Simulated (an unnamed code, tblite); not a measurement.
# The cluster TaSi2+: spin states and exact exchange

Aim: set other spin states of the cluster TaSi2+ against its singlet, on many levels of theory.

The runs use the unnamed code, Gaussian basis; as each input shows.

Plan: triplet, relaxed (GFN1-xTB, GFN2-xTB, PBE0-D4/def2-TZVP, PBE-D4/def2-TZVP, r2SCAN-D4/def2-TZVP, PBE-QIDH/def2-TZVP, r2SCAN0-D4/def2-TZVP, r2SCANh-D4/def2-TZVP, LC-ωPBE/def2-TZVP, B3LYP-D4/def2-TZVP, CCSD(T)/def2-TZVPP, MP2/def2-TZVP, RPA/def2-TZVP); quintet, relaxed (GFN1-xTB, GFN2-xTB, PBE0-D4/def2-TZVP, PBE-D4/def2-TZVP, r2SCAN-D4/def2-TZVP, PBE-QIDH/def2-TZVP, r2SCAN0-D4/def2-TZVP, r2SCANh-D4/def2-TZVP, LC-ωPBE/def2-TZVP, B3LYP-D4/def2-TZVP, CCSD(T)/def2-TZVPP, MP2/def2-TZVP, RPA/def2-TZVP); broken-symmetry singlet, at the geometry of the singlet (PBE0-D4/def2-TZVP, PBE-D4/def2-TZVP, r2SCAN-D4/def2-TZVP); the singlet's energies come from earlier runs.

2 further runs of the same task are left out: 1 that didn't finish, 1 set aside as unsound or not needed. Runs told in other sessions of the task aren't counted.

### 1 The structure

The singlet was relaxed beforehand with B3LYP-D4/def2-TZVP. At that level it is the lowest of the isomers that a small search found.

3 atoms, charge 1, spin multiplicity 1.

Atoms are counted from 1 here; the program's logs count them from 0.

Bond lengths: Ta1–Si2 2.377 Å, Ta1–Si3 2.402 Å, Si2–Si3 2.411 Å. Angles: Si2–Ta1–Si3 60.6°, Ta1–Si2–Si3 60.2°, Ta1–Si3–Si2 59.2°.

Ta takes a core potential in the def2 sets. No spin-orbit coupling is included. The ion is computed in the gas phase, without counter-ions or solvent.

### 2 Relaxing the triplet

in.yaml reads:

```yaml
crystal:
  periodic: [false, false, false]
  atoms:
    - {symbol: Ta, position_ang: [-0.217418, 1.344144, 0.195278]}
    - {symbol: Si, position_ang: [0.887017, -0.403887, -0.978046]}
    - {symbol: Si, position_ang: [-0.669589, -0.940257, 0.782768]}
basis:
  gaussian: {orbitals: def2-TZVP}
total_charge: 1
magnetization: {spin_polarized: true, initial_magnetization: 2}
hamiltonian: {xc: {name: B3LYP}, dispersion: d4}
scf: {lower_state_search: "off"}
output: {orbitals: {seedname: orbitals}}
relax: {f_tol: 0.02, max_steps: 100}
```

Launch:

```bash
> dft run in.yaml --threads 4 --pin off --events-out ev --progress --plain --max-ram 3916MiB
```

The log of the run, shortened:

```text
Functional definition: B3LYP
  name "B3LYP"
  cite "Stephens, Devlin, Chabalowski & Frisch, J. Phys. Chem. 98, 11623 (1994) doi:10.1021/j100096a001"
  cite "Becke, Phys. Rev. A 38, 3098 (1988) doi:10.1103/PhysRevA.38.3098"
  cite "Lee, Yang & Parr, Phys. Rev. B 37, 785 (1988) doi:10.1103/PhysRevB.37.785"
  cite "Vosko, Wilk & Nusair, Can. J. Phys. 58, 1200 (1980) doi:10.1139/p80-159"
[...]
896 factors; their error is unknown
[...]
mean field -17297.24246746 eV, -635.6619361871 hartree, gradient 6.7e-6 eV, S^2 2.052310; 0 other end points of the search recorded, 0 dependent functions left out
[...]
reference -17297.24266392 eV, -635.6619434069 hartree; 21, 19 occupied and 93, 95 virtual orbitals, 896 factors
[...]
relax step   3: F+E_penalty+E_count = -17297.49460444 eV  Δ(F+E_penalty+E_count) = -3.753e-3 eV  max|allowed force component| = 1.821e-2 eV/Å  Δτ_max = 0.0186 Å  (29 SCF iters, accepted)
Total energy: -17297.49480081 eV, -635.6712092667 hartree
Atom 0 at    -0.225243     1.358360     0.203526 Å, force     0.001733    -0.008422    -0.001638 eV/Å
Atom 1 at     0.860251    -0.428603    -0.947216 Å, force     0.014496     0.009818    -0.016570 eV/Å
Atom 2 at    -0.634998    -0.929757     0.743690 Å, force    -0.016229    -0.001397     0.018209 eV/Å
Dipole moment:    -0.025375     0.153107     0.022925 e Å
Checks for a lower state left out: stability, starts, cluster_reference, orbital_swaps, neighbouring_geometries, increment
```

Run time: 6 s. Hardware: 4 threads of Arm Neoverse V1, shared host.

Along the way:

```
step  energy from step 1 (eV)  largest force component (eV/Å)
   1                   0.0000                          0.4553
   2                  -0.0273                          0.1692
   3                  -0.0311                          0.0182
```

Distances of close pairs at the start and the end, largest changes first:

```
   bond  before (Å)  after (Å)  change (Å)
Si2–Si3       2.411      2.312      -0.098
Ta1–Si3       2.402      2.386      -0.015
Ta1–Si2       2.377      2.387      +0.009
```

### 3 Triplet, GFN1-xTB

Tight binding, by tblite at 300 K electronic temperature and without a spin-polarisation term:

```python
tblite.interface.Calculator('GFN1-xTB', numbers, positions, charge=1, uhf=2).singlepoint()
```

Energy -135.6794 eV.

### 4 Triplet, GFN2-xTB

Tight binding, by tblite at 300 K electronic temperature and without a spin-polarisation term:

```python
tblite.interface.Calculator('GFN2-xTB', numbers, positions, charge=1, uhf=2).singlepoint()
```

Energy -131.9722 eV.

### 5 Triplet, PBE0-D4/def2-TZVP

start.molden holds the orbitals of an earlier run on this state, given as this run's starting guess.

in.yaml reads:

```yaml
crystal:
  periodic: [false, false, false]
  atoms:
    - {symbol: Ta, position_ang: [-0.225243, 1.358360, 0.203526]}
    - {symbol: Si, position_ang: [0.860251, -0.428603, -0.947216]}
    - {symbol: Si, position_ang: [-0.634998, -0.929757, 0.743690]}
basis:
  gaussian: {orbitals: def2-TZVP, initial_orbitals: start.molden}
total_charge: 1
magnetization: {spin_polarized: true, initial_magnetization: 2}
hamiltonian: {xc: pbe0, dispersion: d4}
output: {orbitals: {seedname: orbitals}}
```

The command is unchanged.

The log of the run, shortened:

```text
Functional definition: PBE0
  name "PBE0"
  cite "Adamo & Barone, J. Chem. Phys. 110, 6158 (1999) doi:10.1063/1.478522"
  cite "Perdew, Burke & Ernzerhof, Phys. Rev. Lett. 77, 3865 (1996) doi:10.1103/PhysRevLett.77.3865"
  parent pbe
[...]
944 factors; their error is unknown
[...]
mean field -17288.99297044 eV, -635.3587727633 hartree, gradient 7.5e-6 eV, S^2 2.107162; 6 other end points of the search recorded, 0 dependent functions left out
reference -17288.99299598 eV, -635.3587737020 hartree; 21, 19 occupied and 93, 95 virtual orbitals, 944 factors
Total energy: -17289.10383323 eV, -635.3628468956 hartree
```

Wall time 9 s (4 threads of Arm Neoverse V1, shared host).

From the report: HOMO -11.39 eV, LUMO -8.61 eV (over both spins); ⟨S²⟩ 2.107 (pure: 2.00).

### 6 Triplet, PBE-D4/def2-TZVP

in.yaml, as its differences from that of step 5:

```diff
@@ -10,3 +10,4 @@
 magnetization: {spin_polarized: true, initial_magnetization: 2}
-hamiltonian: {xc: pbe0, dispersion: d4}
+hamiltonian: {xc: pbe, dispersion: d4}
+scf: {omitted_lower_state_checks: [starts]}
 output: {orbitals: {seedname: orbitals}}
```

The command is unchanged.

The log of the run, shortened:

```text
Functional definition: PBE
  name "PBE"
  cite "Perdew, Burke & Ernzerhof, Phys. Rev. Lett. 77, 3865 (1996) doi:10.1103/PhysRevLett.77.3865"
  parent pbe
[...]
841 factors; their error is unknown
[...]
mean field -17289.17612049 eV, -635.3655034035 hartree, gradient 5.9e-6 eV, S^2 2.057447; 0 other end points of the search recorded, 0 dependent functions left out
reference -17289.17615436 eV, -635.3655046482 hartree; 21, 19 occupied and 93, 95 virtual orbitals, 841 factors
Total energy: -17289.30755696 eV, -635.3703336046 hartree
Checks for a lower state left out: starts
```

Wall time 4.1 s (4 threads of Arm Neoverse V1, shared host).

Report: HOMO -10.41 eV, LUMO -9.75 eV (over both spins); ⟨S²⟩ 2.057 (pure: 2.00).

### 7 Triplet, r2SCAN-D4/def2-TZVP

in.yaml, as its differences from that of step 6:

```diff
@@ -10,3 +10,3 @@
 magnetization: {spin_polarized: true, initial_magnetization: 2}
-hamiltonian: {xc: pbe, dispersion: d4}
+hamiltonian: {xc: r2scan, dispersion: d4}
 scf: {omitted_lower_state_checks: [starts]}
```

The command is unchanged.

The log of the run, shortened:

```text
Functional definition: r2SCAN
  name "r2SCAN"
  cite "Furness, Kaplan, Ning, Perdew & Sun, J. Phys. Chem. Lett. 11, 8208 (2020) doi:10.1021/acs.jpclett.0c02405"
  cite "Furness, Kaplan, Ning, Perdew & Sun, J. Phys. Chem. Lett. 11, 9248 (2020) doi:10.1021/acs.jpclett.0c03077"
  parent r2scan
[...]
841 factors; their error is unknown
[...]
mean field -17295.27114969 eV, -635.5894915953 hartree, gradient 8.4e-6 eV, S^2 2.132106; 0 other end points of the search recorded, 0 dependent functions left out
reference -17295.27116510 eV, -635.5894921616 hartree; 21, 19 occupied and 93, 95 virtual orbitals, 841 factors
Total energy: -17295.29307685 eV, -635.5902974035 hartree
Checks for a lower state left out: starts
```

It took 14 s on 4 threads of Arm Neoverse V1, shared host.

Report: HOMO -10.70 eV, LUMO -9.47 eV (over both spins); ⟨S²⟩ 2.132 (pure: 2.00).

### 8 Triplet, PBE-QIDH/def2-TZVP

in.yaml, as its differences from that of step 7:

```diff
@@ -10,4 +10,3 @@
 magnetization: {spin_polarized: true, initial_magnetization: 2}
-hamiltonian: {xc: r2scan, dispersion: d4}
+hamiltonian: {xc: {name: PBE-QIDH}}
 scf: {omitted_lower_state_checks: [starts]}
-output: {orbitals: {seedname: orbitals}}
```

Launched as before.

The log of the run, shortened:

```text
Functional definition: PBE-QIDH
  name "PBE-QIDH"
  cite "Brémond, Sancho-García, Pérez-Jiménez & Adamo, J. Chem. Phys. 141, 031101 (2014) doi:10.1063/1.4890314"
  cite "Perdew, Burke & Ernzerhof, Phys. Rev. Lett. 77, 3865 (1996) doi:10.1103/PhysRevLett.77.3865"
[...]
815 factors; integrals over basis functions are off by at most 9.5e-4 eV
[...]
mean field -17275.58697129 eV, -634.8661113814 hartree, gradient 4.9e-6 eV, S^2 2.414612; 0 other end points of the search recorded, 0 dependent functions left out
10 core orbitals not correlated: weight in the atoms' cores, before any rotation towards them, 1.000 or more for the frozen orbitals, at most 0.000 for the correlated occupied ones
reference -17275.58698168 eV, -634.8661117633 hartree; 11, 9 occupied and 93, 95 virtual orbitals, 815 factors
second order -15.65835140 eV of doubles, -0.00000000 eV of singles
Total energy: -17280.80643215 eV, -635.0579230301 hartree
Checks for a lower state left out: starts
```

Run time: 5.5 s. Hardware: 4 threads of Arm Neoverse V1, shared host.

From the report: ⟨S²⟩ 2.415 (pure: 2.00). Doubts: spin contamination.

### 9 Triplet, r2SCAN0-D4/def2-TZVP

in.yaml, as its differences from that of step 8:

```diff
@@ -10,3 +10,4 @@
 magnetization: {spin_polarized: true, initial_magnetization: 2}
-hamiltonian: {xc: {name: PBE-QIDH}}
+hamiltonian: {xc: {name: r2SCAN0}, dispersion: d4}
 scf: {omitted_lower_state_checks: [starts]}
+output: {orbitals: {seedname: orbitals}}
```

The command is unchanged.

The log of the run, shortened:

```text
Functional definition: r2SCAN0
  name "r2SCAN0"
  cite "Bursch, Neugebauer, Ehlert & Grimme, J. Chem. Phys. 156, 134105 (2022) doi:10.1063/5.0086040"
  cite "Furness, Kaplan, Ning, Perdew & Sun, J. Phys. Chem. Lett. 11, 8208 (2020) doi:10.1021/acs.jpclett.0c02405"
  cite "Furness, Kaplan, Ning, Perdew & Sun, J. Phys. Chem. Lett. 11, 9248 (2020) doi:10.1021/acs.jpclett.0c03077"
  parent r2scan
[...]
944 factors; their error is unknown
[...]
mean field -17293.45391351 eV, -635.5227093975 hartree, gradient 6.4e-6 eV, S^2 2.191096; 0 other end points of the search recorded, 0 dependent functions left out
reference -17293.45392567 eV, -635.5227098442 hartree; 21, 19 occupied and 93, 95 virtual orbitals, 944 factors
Total energy: -17293.48413775 eV, -635.5238201179 hartree
Checks for a lower state left out: starts
```

It took 14 s on 4 threads of Arm Neoverse V1, shared host.

Report: HOMO -11.51 eV, LUMO -8.47 eV (over both spins); ⟨S²⟩ 2.191 (pure: 2.00). Doubts: spin contamination.

### 10 Triplet, r2SCANh-D4/def2-TZVP

in.yaml, as its differences from that of step 9:

```diff
@@ -10,3 +10,3 @@
 magnetization: {spin_polarized: true, initial_magnetization: 2}
-hamiltonian: {xc: {name: r2SCAN0}, dispersion: d4}
+hamiltonian: {xc: {name: r2SCANh}, dispersion: d4}
 scf: {omitted_lower_state_checks: [starts]}
```

Same command.

The log of the run, shortened:

```text
Functional definition: r2SCANh
  name "r2SCANh"
  cite "Bursch, Neugebauer, Ehlert & Grimme, J. Chem. Phys. 156, 134105 (2022) doi:10.1063/5.0086040"
  cite "Furness, Kaplan, Ning, Perdew & Sun, J. Phys. Chem. Lett. 11, 8208 (2020) doi:10.1021/acs.jpclett.0c02405"
  cite "Furness, Kaplan, Ning, Perdew & Sun, J. Phys. Chem. Lett. 11, 9248 (2020) doi:10.1021/acs.jpclett.0c03077"
  parent r2scan
[...]
841 factors; their error is unknown
[...]
mean field -17294.53228361 eV, -635.5623387675 hartree, gradient 8.9e-6 eV, S^2 2.150582; 0 other end points of the search recorded, 0 dependent functions left out
reference -17294.53229772 eV, -635.5623392860 hartree; 21, 19 occupied and 93, 95 virtual orbitals, 841 factors
Total energy: -17294.55824216 eV, -635.5632927269 hartree
Checks for a lower state left out: starts
```

Wall time 15 s (4 threads of Arm Neoverse V1, shared host).

Report: HOMO -11.07 eV, LUMO -9.07 eV (over both spins); ⟨S²⟩ 2.151 (pure: 2.00). Doubts: spin contamination.

### 11 Triplet, LC-ωPBE/def2-TZVP

in.yaml, as its differences from that of step 10:

```diff
@@ -10,3 +10,3 @@
 magnetization: {spin_polarized: true, initial_magnetization: 2}
-hamiltonian: {xc: {name: r2SCANh}, dispersion: d4}
+hamiltonian: {xc: {name: LC-wPBE}}
 scf: {omitted_lower_state_checks: [starts]}
```

Same command.

The log of the run, shortened:

```text
Functional definition: LC-wPBE
  name "LC-wPBE"
  cite "Vydrov & Scuseria, J. Chem. Phys. 125, 234109 (2006) doi:10.1063/1.2409292"
  cite "Heyd & Scuseria, J. Chem. Phys. 120, 7274 (2004) doi:10.1063/1.1668634"
  cite "Ernzerhof & Perdew, J. Chem. Phys. 109, 3313 (1998) doi:10.1063/1.476928"
  cite "Perdew, Burke & Ernzerhof, Phys. Rev. Lett. 77, 3865 (1996) doi:10.1103/PhysRevLett.77.3865"
  parent pbe
[...]
841 factors; their error is unknown
296 factors; integrals over basis functions are off by at most 3.1e-5 eV
[...]
mean field -17289.59998026 eV, -635.3810799629 hartree, gradient 7.5e-6 eV, S^2 2.264946; 0 other end points of the search recorded, 0 dependent functions left out
reference -17289.59998027 eV, -635.3810799631 hartree; 21, 19 occupied and 93, 95 virtual orbitals, 841 factors
Total energy: -17289.59998027 eV, -635.3810799631 hartree
Checks for a lower state left out: starts
```

Wall time 6.5 s (4 threads of Arm Neoverse V1, shared host).

From the report: HOMO -13.40 eV, LUMO -6.09 eV (over both spins); ⟨S²⟩ 2.265 (pure: 2.00). Doubts: spin contamination.

### 12 Triplet, B3LYP-D4/def2-TZVP

in.yaml, as its differences from that of step 11:

```diff
@@ -10,3 +10,3 @@
 magnetization: {spin_polarized: true, initial_magnetization: 2}
-hamiltonian: {xc: {name: LC-wPBE}}
+hamiltonian: {xc: {name: B3LYP}, dispersion: d4}
 scf: {omitted_lower_state_checks: [starts]}
```

Launched as before.

The log of the run, shortened:

```text
Functional definition: B3LYP
  name "B3LYP"
  cite "Stephens, Devlin, Chabalowski & Frisch, J. Phys. Chem. 98, 11623 (1994) doi:10.1021/j100096a001"
  cite "Becke, Phys. Rev. A 38, 3098 (1988) doi:10.1103/PhysRevA.38.3098"
  cite "Lee, Yang & Parr, Phys. Rev. B 37, 785 (1988) doi:10.1103/PhysRevB.37.785"
  cite "Vosko, Wilk & Nusair, Can. J. Phys. 58, 1200 (1980) doi:10.1139/p80-159"
[...]
896 factors; their error is unknown
[...]
mean field -17297.27329294 eV, -635.6630690027 hartree, gradient 7.4e-6 eV, S^2 2.058743; 0 other end points of the search recorded, 0 dependent functions left out
reference -17297.27348931 eV, -635.6630762193 hartree; 21, 19 occupied and 93, 95 virtual orbitals, 896 factors
Total energy: -17297.49480106 eV, -635.6712092757 hartree
Checks for a lower state left out: starts
```

Run time: 5.5 s. Hardware: 4 threads of Arm Neoverse V1, shared host.

HOMO -11.14 eV, LUMO -8.83 eV (over both spins); ⟨S²⟩ 2.059 (pure: 2.00).

### 13 Triplet, CCSD(T)/def2-TZVPP

in.yaml reads:

```yaml
crystal:
  periodic: [false, false, false]
  atoms:
    - {symbol: Ta, position_ang: [-0.225243, 1.358360, 0.203526]}
    - {symbol: Si, position_ang: [0.860251, -0.428603, -0.947216]}
    - {symbol: Si, position_ang: [-0.634998, -0.929757, 0.743690]}
basis:
  gaussian: {orbitals: def2-TZVPP, initial_orbitals: start.molden}
total_charge: 1
magnetization: {spin_polarized: true, initial_magnetization: 2}
correlation: {method: ccsd_t}
scf: {omitted_lower_state_checks: [starts, cluster_reference]}
output: {orbitals: {seedname: orbitals}}
```

The command is unchanged.

The log of the run, shortened:

```text
Functional definition: HF
  name "HF"
  cite "Fock, Z. Phys. 61, 126 (1930) doi:10.1007/BF01340294"
  parent pbe
[...]
863 factors; integrals over basis functions are off by at most 1.0e-3 eV
[...]
mean field -17249.09635210 eV, -633.8925990822 hartree, gradient 3.9e-6 eV, S^2 3.037327; 1 other end points of the search recorded, 0 dependent functions left out
[...]
reference -17249.09635210 eV, -633.8925990822 hartree; 11, 9 occupied and 119, 121 virtual orbitals, 863 factors
second order -13.81424987 eV of doubles, -0.00000000 eV of singles
cycle   1  -13.37707223 eV  change    4.4e-1 eV  update   2.1e-1
[...]
cycle  28  -14.72930039 eV  change    7.8e-6 eV  update   6.8e-6
perturbative correction -1.16475886 eV, -0.0428040985 hartree
Total energy: -17264.99041134 eV, -634.4766949860 hartree
Checks for a lower state left out: starts, cluster_reference
```

Run time: 52 s. Hardware: 4 threads of Arm Neoverse V1, shared host; peak memory 1.8 GiB.

Hartree-Fock HOMO -12.75 eV, LUMO -4.87 eV (over both spins); ⟨S²⟩ 3.037 (pure: 2.00); T1 0.093; the next solution that the search met lies 0.025 eV higher. Doubts: large T1 diagnostic, spin contamination.

[end of part 1 of 3]
